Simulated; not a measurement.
**H2F (doublet): correlated methods under varied settings at distance H1–H2 along a hydrogen transfer = 0.818 Å**

Aim: run H2F (doublet) at one geometry under a spread of methods and options, and see what each costs and gives.

Method: the settings change from run to run; program: unnamed code, Gaussian basis.

6 further runs of the same task are left out: 6 that didn't finish.

### 1 The system

The geometry derives from fragments relaxed apart (PBE0/def2-TZVP) and kept rigid, so it is no stationary point. A hydrogen atom is moved between rigid fragments.

3 atoms, charge 0, spin multiplicity 2.

Atoms are counted from 1 here; the program's logs count them from 0.

Bond lengths: H1–H2 0.818 Å, H2–F3 1.083 Å. Angles: H1–H2–F3 180.0°.

### 2 MRCISD+Q(relaxed)(3,3)/6-31G*

Input file in.yaml:

```yaml
crystal:
  periodic: [false, false, false]
  atoms:
    - {symbol: H, position_ang: [0.000000, 0.000000, -0.906333]}
    - {symbol: H, position_ang: [0.000000, 0.000000, -0.088333]}
    - {symbol: F, position_ang: [0.000000, 0.000000, 0.994667]}
basis:
  gaussian: {orbitals: "6-31G*", point_charges: [{charge: 1.00, position_ang: [3.389, 0.634, -0.244]}]}
magnetization: {spin_polarized: false, initial_magnetization: 1}
correlation: {method: fic_mrcisd_q_relaxed, electrons: outside_noble_gas, active_space: {window: {electrons: 3, orbitals: 3}}}
```

Command:

```sh
dft run in.yaml --threads 1 --pin off --events-out ev --progress --plain --max-ram 2393MiB
```

Standard output:

```text
Functional definition: HF
  name "HF"
  cite "Fock, Z. Phys. 61, 126 (1930) doi:10.1007/BF01340294"
  parent pbe
  exchange = exact_x
  correlation = 0
189 factors; integrals over basis functions are off by at most 7.1e-4 eV
mean field evaluation 1: about -2731.7678 eV, gradient 2.1e1 eV
mean field evaluation 2: about -2731.7699 eV, gradient 2.1e1 eV
mean field evaluation 4: about -2732.9627 eV, gradient 1.5e0 eV
mean field evaluation 8: about -2732.9696 eV, gradient 1.3e-1 eV
mean field evaluation 16: about -2731.0526 eV, gradient 3.2e-2 eV
mean field -2732.97001351 eV, -100.4347955230 hartree, gradient 1.7e-6 eV, S^2 0.750000; 3 other end points of the search recorded, 0 dependent functions left out
reference -2732.97001351 eV, -100.4347955230 hartree; 6, 5 occupied and 13, 14 virtual orbitals, 189 factors
state -2733.95804835 eV, -100.4711051336 hartree
contracted CI cycle   1: correlation 0.00000000 eV, 0.0000000000 hartree, residual 2.39e1 eV
contracted CI cycle   2: correlation -4.26258697 eV, -0.1566471818 hartree, residual 3.59e0 eV
contracted CI cycle   3: correlation -4.39613500 eV, -0.1615549816 hartree, residual 1.13e0 eV
contracted CI cycle   4: correlation -4.41034380 eV, -0.1620771451 hartree, residual 2.94e-1 eV
contracted CI cycle   5: correlation -4.41158784 eV, -0.1621228629 hartree, residual 1.04e-1 eV
contracted CI cycle   6: correlation -4.41173113 eV, -0.1621281287 hartree, residual 4.79e-2 eV
contracted CI cycle   7: correlation -4.41176325 eV, -0.1621293089 hartree, residual 1.61e-2 eV
contracted CI cycle   8: correlation -4.41176590 eV, -0.1621294066 hartree, residual 5.34e-3 eV
contracted CI cycle   9: correlation -4.41176626 eV, -0.1621294196 hartree, residual 1.63e-3 eV
contracted CI cycle  10: correlation -4.41176629 eV, -0.1621294209 hartree, residual 5.83e-4 eV
state -2733.95804835 eV, -100.4711051336 hartree; corrected -2738.53690665 eV, -100.6393750724 hartree
Total energy: -2738.53690665 eV, -100.6393750724 hartree
```

Wall time 0.27 s (1 thread of Arm Neoverse V2, shared host).

From the report: 9 determinants; active occupations 1.97, 1.00, 0.03.

### 3 CCSDT(Q) on UHF/def2-mTZVP

Input file in.yaml:

```yaml
crystal:
  periodic: [false, false, false]
  atoms:
    - {symbol: H, position_ang: [0.000000, 0.000000, -0.906333]}
    - {symbol: H, position_ang: [0.000000, 0.000000, -0.088333]}
    - {symbol: F, position_ang: [0.000000, 0.000000, 0.994667]}
basis:
  gaussian: {orbitals: def2-mTZVP}
magnetization: {spin_polarized: true, initial_magnetization: 1}
correlation: {method: ccsdt_q, electrons: outside_noble_gas}
```

The command is unchanged.

Standard output:

```text
Functional definition: HF
  name "HF"
  cite "Fock, Z. Phys. 61, 126 (1930) doi:10.1007/BF01340294"
  parent pbe
  exchange = exact_x
  correlation = 0
353 factors; integrals over basis functions are off by at most 2.3e-7 eV
mean field evaluation 1: about -2733.3856 eV, gradient 1.6e1 eV
mean field evaluation 2: about -2733.3858 eV, gradient 1.6e1 eV
mean field evaluation 4: about -2734.7319 eV, gradient 2.3e0 eV
mean field evaluation 8: about -2734.7983 eV, gradient 2.2e-1 eV
mean field evaluation 16: about -2734.7866 eV, gradient 7.7e-1 eV
mean field evaluation 32: about -2734.7813 eV, gradient 8.4e-1 eV
mean field evaluation 64: about -2732.4020 eV, gradient 1.6e-1 eV
mean field evaluation 96: about -2732.4020 eV, gradient 2.7e-3 eV
mean field -2734.79980753 eV, -100.5020392127 hartree, gradient 7.1e-6 eV, S^2 0.783902; 3 other end points of the search recorded, 0 dependent functions left out
determinant -2734.79980753 eV, -100.5020392127 hartree, with singles and doubles -2740.66755467 eV, -100.7176749428 hartree
determinant -2732.40201051 eV, -100.4139217975 hartree, with singles and doubles -2737.30956620 eV, -100.5942711427 hartree
1 core orbitals not correlated: weight in the atoms' cores, before any rotation towards them, 1.000 or more for the frozen orbitals, at most 0.000 for the correlated occupied ones
reference -2734.79980753 eV, -100.5020392127 hartree; 5, 4 occupied and 19, 20 virtual orbitals, 353 factors
second order -5.59798911 eV of doubles, -0.00000000 eV of singles
cycle   1  -5.61768035 eV  change   -2.0e-2 eV  update   6.3e-2
cycle   2  -5.87711830 eV  change   -2.6e-1 eV  update   2.7e-2
cycle   3  -5.99966701 eV  change   -1.2e-1 eV  update   1.5e-2
cycle   4  -5.99313834 eV  change    6.5e-3 eV  update   5.1e-3
cycle   5  -5.98569401 eV  change    7.4e-3 eV  update   2.5e-3
cycle   6  -5.98751871 eV  change   -1.8e-3 eV  update   9.0e-4
cycle   7  -5.98788639 eV  change   -3.7e-4 eV  update   4.8e-4
cycle   8  -5.98739731 eV  change    4.9e-4 eV  update   1.4e-4
cycle   9  -5.98728624 eV  change    1.1e-4 eV  update   7.2e-5
cycle  10  -5.98730554 eV  change   -1.9e-5 eV  update   2.5e-5
cycle  11  -5.98729520 eV  change    1.0e-5 eV  update   1.1e-5
cycle  12  -5.98730007 eV  change   -4.9e-6 eV  update   4.7e-6
cycle  13  -5.98729722 eV  change    2.9e-6 eV  update   1.4e-6
cycle  14  -5.98729818 eV  change   -9.6e-7 eV  update   6.3e-7
perturbative correction -0.00919265 eV, -0.0003378237 hartree
Total energy: -2740.79629836 eV, -100.7224061862 hartree
```

Wall time 3.9 s (1 thread of Arm Neoverse V2, shared host).

From the report: ⟨S²⟩ of the determinant 0.784 (pure doublet: 0.75); correlation -5.9965 eV; T1 0.021; largest double amplitude 0.05.

### 4 CASSCF(3,10)/def2-mTZVP

in.yaml, as its differences from that of step 3:

```diff
@@ -8,3 +8,4 @@
   gaussian: {orbitals: def2-mTZVP}
-magnetization: {spin_polarized: true, initial_magnetization: 1}
-correlation: {method: ccsdt_q, electrons: outside_noble_gas}
+magnetization: {spin_polarized: false, initial_magnetization: 1}
+correlation: {active_space: {window: {electrons: 3, orbitals: 10}}}
+accuracy: high
```

The command is unchanged.

Standard output:

```text
Functional definition: HF
  name "HF"
  cite "Fock, Z. Phys. 61, 126 (1930) doi:10.1007/BF01340294"
  parent pbe
  exchange = exact_x
  correlation = 0
387 factors; integrals over basis functions are off by at most 6.7e-9 eV
mean field evaluation 1: about -2733.1357 eV, gradient 2.2e1 eV
mean field evaluation 2: about -2733.1360 eV, gradient 2.2e1 eV
mean field evaluation 4: about -2734.4447 eV, gradient 1.4e0 eV
mean field evaluation 8: about -2734.4535 eV, gradient 5.6e-3 eV
mean field evaluation 16: about -2729.3648 eV, gradient 3.6e1 eV
mean field evaluation 32: about -2732.3046 eV, gradient 5.7e-2 eV
mean field -2734.45348769 eV, -100.4893121934 hartree, gradient 1.6e-8 eV, S^2 0.750000; 3 other end points of the search recorded, 0 dependent functions left out
reference -2734.45348769 eV, -100.4893121934 hartree; 6, 5 occupied and 19, 20 virtual orbitals, 387 factors
state -2735.77169778 eV, -100.5377555208 hartree
Total energy: -2735.77169778 eV, -100.5377555208 hartree
```

Wall time 7.5 s (1 thread of Arm Neoverse V2, shared host).

From the report: 450 determinants; active occupations 1.96, 1.00, 0.03, 0.00, 0.00, 0.00, 0.00, 0.00, 0.00, 0.00.

### 5 CCSDT(Q)/B on UHF/cc-pVDZ

Input file in.yaml:

```yaml
crystal:
  periodic: [false, false, false]
  atoms:
    - {symbol: H, position_ang: [0.000000, 0.000000, -0.906333]}
    - {symbol: H, position_ang: [0.000000, 0.000000, -0.088333]}
    - {symbol: F, position_ang: [0.000000, 0.000000, 0.994667]}
basis:
  gaussian: {orbitals: cc-pVDZ}
magnetization: {spin_polarized: true, initial_magnetization: 1}
correlation: {method: ccsdt_q_b, electrons: outside_noble_gas}
scf: {lower_state_search: light}
output: {forces: true}
```

Launched as before.

Standard output:

```text
Functional definition: HF
  name "HF"
  cite "Fock, Z. Phys. 61, 126 (1930) doi:10.1007/BF01340294"
  parent pbe
  exchange = exact_x
  correlation = 0
352 factors; integrals over basis functions are off by at most 1.0e-7 eV
mean field evaluation 1: about -2732.5179 eV, gradient 1.5e1 eV
mean field evaluation 2: about -2732.5184 eV, gradient 1.5e1 eV
mean field evaluation 4: about -2733.7684 eV, gradient 2.2e0 eV
mean field evaluation 8: about -2733.8308 eV, gradient 2.2e-1 eV
mean field evaluation 16: about -2733.8187 eV, gradient 7.6e-1 eV
mean field evaluation 32: about -2733.8075 eV, gradient 8.3e-1 eV
mean field evaluation 64: about -2731.4974 eV, gradient 3.8e-2 eV
mean field evaluation 96: about -2725.3191 eV, gradient 1.7e1 eV
mean field -2733.83246246 eV, -100.4664899373 hartree, gradient 3.4e-6 eV, S^2 0.781439; 3 other end points of the search recorded, 0 dependent functions left out
determinant -2733.83246246 eV, -100.4664899373 hartree, with singles and doubles -2739.75496824 eV, -100.6841380100 hartree
determinant -2731.49744830 eV, -100.3806797495 hartree, with singles and doubles -2736.77396820 eV, -100.5745882793 hartree
1 core orbitals not correlated: weight in the atoms' cores, before any rotation towards them, 1.000 or more for the frozen orbitals, at most 0.000 for the correlated occupied ones
reference -2733.83246246 eV, -100.4664899373 hartree; 5, 4 occupied and 18, 19 virtual orbitals, 352 factors
second order -5.57275896 eV of doubles, -0.00000000 eV of singles
cycle   1  -5.72697520 eV  change   -1.5e-1 eV  update   4.9e-2
cycle   2  -5.93511132 eV  change   -2.1e-1 eV  update   2.1e-2
cycle   3  -5.99977227 eV  change   -6.5e-2 eV  update   1.1e-2
cycle   4  -5.99915991 eV  change    6.1e-4 eV  update   3.9e-3
cycle   5  -5.99578240 eV  change    3.4e-3 eV  update   1.7e-3
cycle   6  -5.99611084 eV  change   -3.3e-4 eV  update   7.2e-4
cycle   7  -5.99634525 eV  change   -2.3e-4 eV  update   3.1e-4
cycle   8  -5.99618174 eV  change    1.6e-4 eV  update   1.1e-4
cycle   9  -5.99611466 eV  change    6.7e-5 eV  update   5.4e-5
cycle  10  -5.99610170 eV  change    1.3e-5 eV  update   2.0e-5
cycle  11  -5.99610539 eV  change   -3.7e-6 eV  update   6.6e-6
cycle  12  -5.99610522 eV  change    1.8e-7 eV  update   2.4e-6
cycle  13  -5.99610567 eV  change   -4.5e-7 eV  update   9.1e-7
cycle  14  -5.99610617 eV  change   -5.0e-7 eV  update   3.0e-7
perturbative correction -0.01223867 eV, -0.0004497626 hartree
the calculation of the forces begins
Total energy: -2739.84080730 eV, -100.6872925374 hartree
Atom 0 at     0.000000     0.000000    -0.906333 Å, force     0.000000    -0.000000    -3.228274 eV/Å
Atom 1 at     0.000000     0.000000    -0.088333 Å, force     0.000000     0.000000     3.414607 eV/Å
Atom 2 at     0.000000     0.000000     0.994667 Å, force    -0.000000    -0.000000    -0.186333 eV/Å
Dipole moment:    -0.000000    -0.000000    -0.345620 e Å
```

It took 19 s on 1 thread of Arm Neoverse V2, shared host; peak memory 0.29 GiB.

From the report: ⟨S²⟩ of the determinant 0.781 (pure doublet: 0.75); correlation -6.0083 eV; T1 0.016; largest double amplitude 0.06.

### 6 The runs in one table

| level | correlated | functions | energy (eV) | time |
| --- | --- | --- | --- | --- |
| MRCISD+Q(relaxed)(3,3)/6-31G* (beside a point charge) | outside noble gas | 19 | -2738.5369 | 0.27 s |
| CCSDT(Q) on UHF/def2-mTZVP | outside noble gas | 25 | -2740.7963 | 3.9 s |
| CASSCF(3,10)/def2-mTZVP |  | 25 | -2735.7717 | 7.5 s |
| CCSDT(Q)/B on UHF/cc-pVDZ | outside noble gas | 24 | -2739.8408 | 19 s |

### 7 Summary of results

| quantity | value |
| --- | --- |
| runs | 4 |
| quickest | MRCISD+Q(relaxed)(3,3)/6-31G* (beside a point charge), 0.27 s |
| slowest | CCSDT(Q)/B on UHF/cc-pVDZ, 19 s |

In words: Total energies in different bases, with other cores or another treatment of relativity can't be set against each other. CCSDT(Q)/B on UHF/cc-pVDZ took 69 times as long as MRCISD+Q(relaxed)(3,3)/6-31G* (beside a point charge); the jobs differ in more than the method.
